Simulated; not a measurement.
We consider CaCl2 (Pnnm, No. 58), described by G0W0@HSE06 (hard PAW, contour deformation, complete-basis limit).

Numerical settings: largest k mesh 4×4×2 (not extrapolated in the mesh).

Cell (measured lattice):

```yaml
crystal:
  lattice:
    - [4.20000, 0.00000, 0.00000]
    - [0.00000, 6.24000, 0.00000]
    - [0.00000, 0.00000, 6.43000]
  atoms:
    - { symbol: Ca, position: [0.00000, 0.00000, 0.00000] }
    - { symbol: Ca, position: [0.50000, 0.50000, 0.50000] }
    - { symbol: Cl, position: [0.00000, 0.27500, 0.32500] }
    - { symbol: Cl, position: [0.50000, 0.77500, 0.17500] }
    - { symbol: Cl, position: [0.50000, 0.22500, 0.82500] }
    - { symbol: Cl, position: [0.00000, 0.72500, 0.67500] }
```

### Question
Predict the band gap.

### Answer

band gap: 8.93 eV (direct)

Measured, for comparison: band gap 6.9 eV (temperature not stated, no zero-point or thermal correction; as tabulated in Aguado et al. (1999), arXiv:cond-mat/9901145). Computed (rounded) less measured: band gap +2.03 eV.

Note: GW on a hybrid start was not checked against another program; cell and atoms aren't relaxed at this level; the gap holds a correction of +0.44 eV to the complete basis.

Computed values are for the static lattice.

The program is a code for electronic structure.
